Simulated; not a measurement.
# SiN2H (doublet): B2PLYP, PBE-QIDH, RPA-PBE over vertical spin and charge gaps and displaced geometries, cc-pVDZ

Aim: run SiN2H (doublet) with these functionals over vertical spin and charge gaps and displaced geometries, and hold them against the top wave-function level at the same points.

Program: an electronic-structure code, Gaussian basis. Level of theory: cc-pVDZ, all electrons in the functionals, frozen cores in the correlation of double hybrids and RPA. These are calculated values, not measurements.

The runs, in order: B2PLYP, PBE-QIDH, RPA-PBE, at charge 0, doublet; charge 0, quartet; charge 1, singlet; charge 1, triplet; displaced geometry v1; displaced geometry v2 (not every functional at every point).

23 further runs of the same task are left out: 4 for a known fault of the program, 6 that didn't finish, 13 set aside as unsound or not needed. Runs told in other sessions of the task aren't counted.

**1. The geometry**

The geometry is a PBE0/def2-TZVP stationary point (not a proven minimum).

4 atoms, charge 0, spin multiplicity 2.

Atoms are counted from 1 here; the program's logs count them from 0.

Bond lengths: Si1–N2 1.658 Å, Si1–N3 1.658 Å, Si1–H4 1.472 Å, N2–N3 1.546 Å. Angles: N2–Si1–N3 55.6°, N2–Si1–H4 152.2°, N3–Si1–H4 152.2°, Si1–N2–N3 62.2°, Si1–N3–N2 62.2°.

As a file:

```xyz
4
HN2Si
Si    0.0000    0.0000    0.6935
N     0.0000   -0.7732   -0.7732
N     0.0000    0.7732   -0.7732
H     0.0000    0.0000    2.1654
```

No dispersion term is added.

The geometry shown and the zero of energy belong to the point charge 0, doublet. The yardstick, UCCSD(T), and other wave-function levels (R restricted, U unrestricted, valence and pair active spaces) come from earlier runs.

**2. B2PLYP, charge 0, doublet**

Contents of in.yaml:

```yaml
crystal:
  periodic: [false, false, false]
  atoms:
    - {symbol: Si, position_ang: [0.000000, 0.000000, 0.693477]}
    - {symbol: N, position_ang: [0.000000, -0.773207, -0.773173]}
    - {symbol: N, position_ang: [0.000000, 0.773207, -0.773173]}
    - {symbol: H, position_ang: [0.000000, 0.000000, 2.165363]}
basis:
  gaussian: {orbitals: cc-pVDZ}
magnetization: {spin_polarized: true, initial_magnetization: 1}
hamiltonian: {xc: {name: B2PLYP}}
correlation: {electrons: outside_noble_gas}
```

Run with:

```sh
> dft run in.yaml --threads 1 --pin off --events-out ev --progress --plain --max-ram 2393MiB
```

Output:

```text
Functional definition: B2PLYP
  name "B2PLYP"
  cite "Grimme, J. Chem. Phys. 124, 034108 (2006) doi:10.1063/1.2148954"
  cite "Becke, Phys. Rev. A 38, 3098 (1988) doi:10.1103/PhysRevA.38.3098"
  cite "Lee, Yang & Parr, Phys. Rev. B 37, 785 (1988) doi:10.1103/PhysRevB.37.785"
  parameter a = 0.53
  parameter c = 0.27
  exchange = (1 - a)*b88_x + a*exact_x
  correlation = (1 - c)*lyp_c + c*(mp2_os + mp2_ss)
503 factors; integrals over basis functions are off by at most 1.1e-3 eV
mean field evaluation 1: about -10853.3731 eV, gradient 2.9e1 eV
mean field evaluation 2: about -10853.3759 eV, gradient 2.9e1 eV
mean field evaluation 4: about -10858.3036 eV, gradient 2.0e0 eV
mean field evaluation 8: about -10858.3801 eV, gradient 1.8e-1 eV
mean field evaluation 16: about -10858.3819 eV, gradient 1.2e-3 eV
mean field evaluation 32: about -10857.5577 eV, gradient 4.0e0 eV
mean field -10858.38193901 eV, -399.0381761829 hartree, gradient 2.5e-6 eV, S^2 0.856982; 2 other end points of the search recorded, 0 dependent functions left out
7 core orbitals not correlated: weight in the atoms' cores, before any rotation towards them, 1.000 or more for the frozen orbitals, at most 0.000 for the correlated occupied ones
reference -10858.38205285 eV, -399.0381803667 hartree; 8, 7 occupied and 36, 37 virtual orbitals, 503 factors
second order -14.01932037 eV of doubles, -0.00000000 eV of singles
Total energy: -10862.16726935 eV, -399.1772845073 hartree
```

Wall time 3 s (1 thread of Arm Neoverse V1, shared host).

From the report: ⟨S²⟩ of the determinant 0.857 (pure doublet: 0.75).

**3. B2PLYP, charge 0, quartet**

Changes to in.yaml since step 2:

```diff
@@ -9,3 +9,3 @@
   gaussian: {orbitals: cc-pVDZ}
-magnetization: {spin_polarized: true, initial_magnetization: 1}
+magnetization: {spin_polarized: true, initial_magnetization: 3}
 hamiltonian: {xc: {name: B2PLYP}}
```

Launched as before.

Output, shortened:

```text
Functional definition: B2PLYP
  name "B2PLYP"
  cite "Grimme, J. Chem. Phys. 124, 034108 (2006) doi:10.1063/1.2148954"
  cite "Becke, Phys. Rev. A 38, 3098 (1988) doi:10.1103/PhysRevA.38.3098"
  cite "Lee, Yang & Parr, Phys. Rev. B 37, 785 (1988) doi:10.1103/PhysRevB.37.785"
[...]
503 factors; integrals over basis functions are off by at most 1.1e-3 eV
[...]
mean field -10856.03813211 eV, -398.9520428681 hartree, gradient 9.3e-6 eV, S^2 3.787609; 6 other end points of the search recorded, 0 dependent functions left out
7 core orbitals not correlated: weight in the atoms' cores, before any rotation towards them, 1.000 or more for the frozen orbitals, at most 0.000 for the correlated occupied ones
reference -10856.03824415 eV, -398.9520469854 hartree; 9, 6 occupied and 35, 38 virtual orbitals, 503 factors
second order -13.83291916 eV of doubles, -0.00000000 eV of singles
Total energy: -10859.77313232 eV, -399.0893015942 hartree
```

It took 3.2 s on 1 thread of Arm Neoverse V1, shared host.

From the report: ⟨S²⟩ of the determinant 3.788 (pure quartet: 3.75).

From charge 0, doublet: +2.394 eV.

**4. B2PLYP, charge 1, singlet**

Changes to in.yaml since step 3:

```diff
@@ -9,3 +9,4 @@
   gaussian: {orbitals: cc-pVDZ}
-magnetization: {spin_polarized: true, initial_magnetization: 3}
+total_charge: 1
+magnetization: {spin_polarized: true, initial_magnetization: 0}
 hamiltonian: {xc: {name: B2PLYP}}
```

Same command.

Output, shortened:

```text
Functional definition: B2PLYP
  name "B2PLYP"
  cite "Grimme, J. Chem. Phys. 124, 034108 (2006) doi:10.1063/1.2148954"
  cite "Becke, Phys. Rev. A 38, 3098 (1988) doi:10.1103/PhysRevA.38.3098"
  cite "Lee, Yang & Parr, Phys. Rev. B 37, 785 (1988) doi:10.1103/PhysRevB.37.785"
[...]
503 factors; integrals over basis functions are off by at most 1.1e-3 eV
[...]
mean field -10850.22288868 eV, -398.7383366139 hartree, gradient 3.3e-6 eV, S^2 0.000000; 6 other end points of the search recorded, 0 dependent functions left out
7 core orbitals not correlated: weight in the atoms' cores, before any rotation towards them, 1.000 or more for the frozen orbitals, at most 0.000 for the correlated occupied ones
reference -10850.22299641 eV, -398.7383405727 hartree; 7, 7 occupied and 37, 37 virtual orbitals, 503 factors
second order -14.89997499 eV of doubles, -0.00000000 eV of singles
Total energy: -10854.24598966 eV, -398.8861828477 hartree
```

Wall time 6 s (1 thread of Arm Neoverse V1, shared host).

From the report: ⟨S²⟩ of the determinant 0.000 (pure singlet: 0.00).

From charge 0, doublet: +7.921 eV.

**5. B2PLYP, charge 1, triplet**

Changes to in.yaml since step 4:

```diff
@@ -10,3 +10,3 @@
 total_charge: 1
-magnetization: {spin_polarized: true, initial_magnetization: 0}
+magnetization: {spin_polarized: true, initial_magnetization: 2}
 hamiltonian: {xc: {name: B2PLYP}}
```

Same command.

Output, shortened:

```text
Functional definition: B2PLYP
  name "B2PLYP"
  cite "Grimme, J. Chem. Phys. 124, 034108 (2006) doi:10.1063/1.2148954"
  cite "Becke, Phys. Rev. A 38, 3098 (1988) doi:10.1103/PhysRevA.38.3098"
  cite "Lee, Yang & Parr, Phys. Rev. B 37, 785 (1988) doi:10.1103/PhysRevB.37.785"
[...]
503 factors; integrals over basis functions are off by at most 1.1e-3 eV
[...]
mean field -10849.38764179 eV, -398.7076418568 hartree, gradient 4.2e-6 eV, S^2 2.095332; 5 other end points of the search recorded, 0 dependent functions left out
7 core orbitals not correlated: weight in the atoms' cores, before any rotation towards them, 1.000 or more for the frozen orbitals, at most 0.000 for the correlated occupied ones
reference -10849.38775027 eV, -398.7076458434 hartree; 8, 6 occupied and 36, 38 virtual orbitals, 503 factors
second order -13.61017829 eV of doubles, -0.00000000 eV of singles
Total energy: -10853.06249841 eV, -398.8426903467 hartree
```

Wall time 3.2 s (1 thread of Arm Neoverse V1, shared host).

From the report: ⟨S²⟩ of the determinant 2.095 (pure triplet: 2.00).

From charge 0, doublet: +9.105 eV.

**6. B2PLYP, displaced geometry v1**

Contents of in.yaml:

```yaml
crystal:
  periodic: [false, false, false]
  atoms:
    - {symbol: Si, position_ang: [-0.010373, -0.006282, 0.709823]}
    - {symbol: N, position_ang: [-0.011207, -0.795631, -0.767980]}
    - {symbol: N, position_ang: [0.036757, 0.810093, -0.810593]}
    - {symbol: H, position_ang: [-0.066019, -0.025928, 2.157745]}
basis:
  gaussian: {orbitals: cc-pVDZ}
magnetization: {spin_polarized: true, initial_magnetization: 1}
hamiltonian: {xc: {name: B2PLYP}}
correlation: {electrons: outside_noble_gas}
```

The command is unchanged.

Output, shortened:

```text
Functional definition: B2PLYP
  name "B2PLYP"
  cite "Grimme, J. Chem. Phys. 124, 034108 (2006) doi:10.1063/1.2148954"
  cite "Becke, Phys. Rev. A 38, 3098 (1988) doi:10.1103/PhysRevA.38.3098"
  cite "Lee, Yang & Parr, Phys. Rev. B 37, 785 (1988) doi:10.1103/PhysRevB.37.785"
[...]
503 factors; integrals over basis functions are off by at most 9.3e-4 eV
[...]
mean field -10858.34487951 eV, -399.0368142714 hartree, gradient 6.6e-6 eV, S^2 0.887809; 2 other end points of the search recorded, 0 dependent functions left out
7 core orbitals not correlated: weight in the atoms' cores, before any rotation towards them, 1.000 or more for the frozen orbitals, at most 0.000 for the correlated occupied ones
reference -10858.34499351 eV, -399.0368184607 hartree; 8, 7 occupied and 36, 37 virtual orbitals, 503 factors
second order -14.28003641 eV of doubles, -0.00000000 eV of singles
Total energy: -10862.20060334 eV, -399.1785095086 hartree
```

Run time: 3 s. Hardware: 1 thread of Arm Neoverse V1, shared host.

From the report: ⟨S²⟩ of the determinant 0.888 (pure doublet: 0.75).

From charge 0, doublet: -0.033 eV.

**7. B2PLYP, displaced geometry v2**

Contents of in.yaml:

```yaml
crystal:
  periodic: [false, false, false]
  atoms:
    - {symbol: Si, position_ang: [0.062176, 0.005245, 0.689414]}
    - {symbol: N, position_ang: [-0.102698, -0.759588, -0.765642]}
    - {symbol: N, position_ang: [-0.026078, 0.754402, -0.773822]}
    - {symbol: H, position_ang: [0.057031, -0.074075, 2.182928]}
basis:
  gaussian: {orbitals: cc-pVDZ}
magnetization: {spin_polarized: true, initial_magnetization: 1}
hamiltonian: {xc: {name: B2PLYP}}
correlation: {electrons: outside_noble_gas}
```

Same command.

Output, shortened:

```text
Functional definition: B2PLYP
  name "B2PLYP"
  cite "Grimme, J. Chem. Phys. 124, 034108 (2006) doi:10.1063/1.2148954"
  cite "Becke, Phys. Rev. A 38, 3098 (1988) doi:10.1103/PhysRevA.38.3098"
  cite "Lee, Yang & Parr, Phys. Rev. B 37, 785 (1988) doi:10.1103/PhysRevB.37.785"
[...]
503 factors; integrals over basis functions are off by at most 1.0e-3 eV
[...]
mean field -10858.33905952 eV, -399.0366003906 hartree, gradient 6.1e-6 eV, S^2 0.849688; 2 other end points of the search recorded, 0 dependent functions left out
7 core orbitals not correlated: weight in the atoms' cores, before any rotation towards them, 1.000 or more for the frozen orbitals, at most 0.000 for the correlated occupied ones
reference -10858.33917381 eV, -399.0366045910 hartree; 8, 7 occupied and 36, 37 virtual orbitals, 503 factors
second order -13.94492908 eV of doubles, -0.00000000 eV of singles
Total energy: -10862.10430466 eV, -399.1749705977 hartree
```

It took 3.2 s on 1 thread of Arm Neoverse V1, shared host.

From the report: ⟨S²⟩ of the determinant 0.850 (pure doublet: 0.75).

From charge 0, doublet: +0.063 eV.

**8. PBE-QIDH, charge 0, doublet**

Contents of in.yaml:

```yaml
crystal:
  periodic: [false, false, false]
  atoms:
    - {symbol: Si, position_ang: [0.000000, 0.000000, 0.693477]}
    - {symbol: N, position_ang: [0.000000, -0.773207, -0.773173]}
    - {symbol: N, position_ang: [0.000000, 0.773207, -0.773173]}
    - {symbol: H, position_ang: [0.000000, 0.000000, 2.165363]}
basis:
  gaussian: {orbitals: cc-pVDZ}
magnetization: {spin_polarized: true, initial_magnetization: 1}
hamiltonian: {xc: {name: PBE-QIDH}}
correlation: {electrons: outside_noble_gas}
```

The command is unchanged.

Output, shortened:

```text
Functional definition: PBE-QIDH
  name "PBE-QIDH"
  cite "Brémond, Sancho-García, Pérez-Jiménez & Adamo, J. Chem. Phys. 141, 031101 (2014) doi:10.1063/1.4890314"
  cite "Perdew, Burke & Ernzerhof, Phys. Rev. Lett. 77, 3865 (1996) doi:10.1103/PhysRevLett.77.3865"
[...]
503 factors; integrals over basis functions are off by at most 1.1e-3 eV
[...]
mean field -10853.47519563 eV, -398.8578566896 hartree, gradient 6.5e-6 eV, S^2 0.898309; 0 other end points of the search recorded, 0 dependent functions left out
7 core orbitals not correlated: weight in the atoms' cores, before any rotation towards them, 1.000 or more for the frozen orbitals, at most 0.000 for the correlated occupied ones
reference -10853.47520342 eV, -398.8578569760 hartree; 8, 7 occupied and 36, 37 virtual orbitals, 503 factors
second order -12.53463910 eV of doubles, -0.00000000 eV of singles
Total energy: -10857.65341645 eV, -399.0114034728 hartree
```

Run time: 1.8 s. Hardware: 1 thread of Arm Neoverse V1, shared host.

From the report: ⟨S²⟩ of the determinant 0.898 (pure doublet: 0.75).

[end of part 1 of 2]
